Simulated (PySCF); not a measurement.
**SiH2 (SMILES [SiH2]): B2PLYP/SBKJC (core potential)**

What is the energy change on altering one bond length of SiH2 at B2PLYP/SBKJC (core potential)? 

Program for the calculation: PySCF 2.14.0.

8 further runs of the same task are left out: 8 set aside as unsound or not needed.

### Step 1. The structure to begin with

SiH2: 3 atoms, total charge 0, spin state singlet. SMILES: `[SiH2]`. The coordinates come from a PBE0-D4/def2-TZVP relaxation.

Bond lengths: Si1–H2 1.525 Å, Si1–H3 1.525 Å. Angles: H2–Si1–H3 91.2°.

### Step 2. A single-point energy at B2PLYP/SBKJC (core potential)

run.py reads:

```python
from pyscf import gto, dft, mp

mol = gto.Mole()
mol.atom = '''
Si      -0.491200       0.468600      -0.213600
H        0.840300       0.578600       0.522500
H       -0.349100      -1.047200      -0.308900
'''
mol.ecp = {'Si': 'sbkjc'}
mol.verbose = 3
mol.basis = 'sbkjc'
mol.charge = 0
mol.max_memory = 1860
mol.build()

mf = dft.RKS(mol, xc='0.53*HF + 0.47*B88, 0.73*LYP')
mf.conv_tol = 1e-10
mf.grids.level = 5
mf.kernel()
if not mf.converged:
    mf = mf.newton().run(mf.mo_coeff, mf.mo_occ)

pt = mp.MP2(mf).run()
e_final = mf.e_tot + 0.27 * pt.e_corr
print('PT2 part  %.8f' % (0.27 * pt.e_corr))
print(f'total energy: {e_final:.8f} hartree')
```

Launch:

```sh
$ OMP_NUM_THREADS=1 python run.py
```

Log:

```text
converged SCF energy = -4.89362071465586
E(RMP2) = -4.94577594575694  E_corr = -0.0521552311010797
E(SCS-RMP2) = -4.95453983392473  E_corr = -0.0609191192688708
PT2 part  -0.01408191
total energy: -4.90770263 hartree
```

It took 1 s on 1 thread of Arm Neoverse V2, shared host; peak memory 0.15 GiB.

### Step 3. The distorted shape

job.py reads:

```python
from pyscf import gto, dft, mp

system = gto.M(
    atom='''
Si    -1.143063     3.177146    -0.259569
H      1.373107     3.385015     1.131458
H     -0.659703    -1.978921    -0.583736
''',
    ecp={'Si': 'sbkjc'},
    max_memory=1860,
    unit='bohr',
    charge=0,
    basis='sbkjc',
    verbose=4,
)

mf = dft.RKS(system, xc='0.53*HF + 0.47*B88, 0.73*LYP')
mf.conv_tol = 1e-10
mf.grids.level = 5
mf.kernel()
if not mf.converged:
    mf = mf.newton().run(mf.mo_coeff, mf.mo_occ)

pt = mp.MP2(mf).run()
e_final = mf.e_tot + 0.27 * pt.e_corr
print('PT2 part  %.8f' % (0.27 * pt.e_corr))
print(f'total energy: {e_final:.8f} hartree')
```

Launch:

```sh
$ OMP_NUM_THREADS=1 python job.py
```

Log:

```text
PySCF version 2.14.0

[INPUT] num. atoms = 3
[INPUT] num. electrons = 6
[INPUT] charge = 0
[INPUT] spin (= nelec alpha-beta = 2S) = 0
[INPUT] symmetry False subgroup None
[INPUT] Mole.unit = bohr
[INPUT] Symbol           X                Y                Z      unit          X                Y                Z       unit  Magmom
[INPUT]  1 Si    -0.604882890246   1.681273258966  -0.137357999461 AA   -1.143063000000   3.177146000000  -0.259569000000 Bohr   0.0
[INPUT]  2 H      0.726616932555   1.791272796622   0.598741788713 AA    1.373107000000   3.385015000000   1.131458000000 Bohr   0.0
[INPUT]  3 H     -0.349099793576  -1.047199895411  -0.308899788394 AA   -0.659703000000  -1.978921000000  -0.583736000000 Bohr   0.0

nuclear repulsion = 2.32555892301921
number of shells = 8
number of NR pGTOs = 22
number of NR cGTOs = 12
basis = sbkjc
ecp = {'Si': 'sbkjc'}

******** <class 'pyscf.dft.rks.RKS'> ********
method = RKS
initial guess = minao
damping factor = 0
level_shift factor = 0
DIIS = <class 'pyscf.scf.diis.CDIIS'>
diis_start_cycle = 1
diis_space = 8
diis_damp = 0
SCF conv_tol = 1e-10
SCF conv_tol_grad = None
SCF max_cycles = 50
direct_scf = True
direct_scf_tol = 1e-13
XC library pyscf.dft.libxc version 7.0.0
    S. Lehtola, C. Steigemann, M. J.T. Oliveira, and M. A.L. Marques.,  SoftwareX 7, 1–5 (2018)
XC functionals = 0.53*HF + 0.47*B88, 0.73*LYP
    A. D. Becke.,  Phys. Rev. A 38, 3098 (1988)
    C. Lee, W. Yang, and R. G. Parr.,  Phys. Rev. B 37, 785 (1988)
    B. Miehlich, A. Savin, H. Stoll, and H. Preuss.,  Chem. Phys. Lett. 157, 200 (1989)
radial grids:
    Treutler-Ahlrichs [JCP 102, 346 (1995); DOI:10.1063/1.469408] (M4) radial grids

becke partition: Becke, JCP 88, 2547 (1988); DOI:10.1063/1.454033
pruning grids: <function nwchem_prune>
grids dens level: 5
symmetrized grids: False
atomic radii adjust function: <function treutler_atomic_radii_adjust>
small_rho_cutoff = 0
Set gradient conv threshold to 1e-05
Initial guess from minao.
tot grids = 90632
init E= -4.28743157287356
  HOMO = -0.179007344941002  LUMO = -0.0430929071711604  gap/eV = 3.69842
cycle= 1 E= -4.68921444886578  delta_E= -0.402  |g|= 0.306  |ddm|= 1.85
  HOMO = -0.213901299132698  LUMO = -0.180442948849338  gap/eV = 0.91045
cycle= 2 E= -4.64386748625694  delta_E= 0.0453  |g|= 0.358  |ddm|= 1.41
  HOMO = -0.239448470032003  LUMO = -0.0892220228555615  gap/eV = 4.08787
cycle= 3 E= -4.79161473645646  delta_E= -0.148  |g|= 0.0189  |ddm|= 0.824
  HOMO = -0.256503059422368  LUMO = -0.0929832964796684  gap/eV = 4.44960
cycle= 4 E= -4.79196502639527  delta_E= -0.00035  |g|= 0.00479  |ddm|= 0.0517
  HOMO = -0.255442463468855  LUMO = -0.0931433504990955  gap/eV = 4.41638
cycle= 5 E= -4.7919870317794  delta_E= -2.2e-05  |g|= 0.00103  |ddm|= 0.013
  HOMO = -0.255087959363998  LUMO = -0.0933709970261841  gap/eV = 4.40054
cycle= 6 E= -4.79198822628419  delta_E= -1.19e-06  |g|= 0.000128  |ddm|= 0.00348
  HOMO = -0.255143626211722  LUMO = -0.0933821327936187  gap/eV = 4.40175
cycle= 7 E= -4.79198824251407  delta_E= -1.62e-08  |g|= 3.25e-05  |ddm|= 0.000304
  HOMO = -0.255150153897845  LUMO = -0.09337630668085  gap/eV = 4.40209
cycle= 8 E= -4.79198824380143  delta_E= -1.29e-09  |g|= 8.07e-06  |ddm|= 0.000105
  HOMO = -0.255151689763889  LUMO = -0.0933745793390774  gap/eV = 4.40218
cycle= 9 E= -4.7919882438588  delta_E= -5.74e-11  |g|= 2.84e-07  |ddm|= 1.95e-05
  HOMO = -0.255151743959832  LUMO = -0.0933745171287199  gap/eV = 4.40218
Extra cycle  E= -4.79198824385887  delta_E= -6.75e-14  |g|= 1.95e-07  |ddm|= 1.12e-06
converged SCF energy = -4.79198824385887

******** <class 'pyscf.mp.mp2.RMP2'> ********
nocc = 3, nmo = 12
E(RMP2) = -4.8775620517917  E_corr = -0.0855738079328349
E(SCS-RMP2) = -4.89259770381568  E_corr = -0.100609459956812
E_corr(same-spin) = -0.00239897257221942
E_corr(oppo-spin) = -0.0831748353606155
PT2 part  -0.02310493
total energy: -4.81509317 hartree
```

Run time: 1.1 s. Hardware: 1 thread of Arm Neoverse V2, shared host; peak memory 0.15 GiB.

### Step 4. Results

Level: B2PLYP/SBKJC (core potential).

| quantity | value |
| --- | --- |
| first shape: total energy | -4.90770 Eh |
| first shape: dipole moment (SCF part) | 1.17 D |
| first shape: HOMO energy (SCF part's orbitals) | -7.56 eV |
| first shape: LUMO energy (SCF part's orbitals) | -1.98 eV |
| first shape: HOMO–LUMO gap (SCF part's orbitals) | 5.58 eV |
| distorted shape: total energy | -4.81509 Eh |
| distorted shape: dipole moment (SCF part) | 2.24 D |
| distorted shape: HOMO energy (SCF part's orbitals) | -6.94 eV |
| distorted shape: LUMO energy (SCF part's orbitals) | -2.54 eV |
| distorted shape: HOMO–LUMO gap (SCF part's orbitals) | 4.40 eV |
| energy change with the Si1–H3 bond stretched from 1.525 to 2.746 Å | 2.520 eV |

What this shows: With the Si1–H3 bond stretched from 1.525 to 2.746 Å the energy rises by 2.52 eV (243 kJ/mol). The first shape isn't relaxed at this level, so the change isn't measured from a minimum. A restricted reference can't describe the breaking bond well at this length. Mulliken charges (first shape) run from -0.15 on H2 to +0.30 on Si1; they depend strongly on the basis. Mulliken charges (distorted shape) run from -0.15 on H2 to +0.27 on Si1; they depend strongly on the basis.
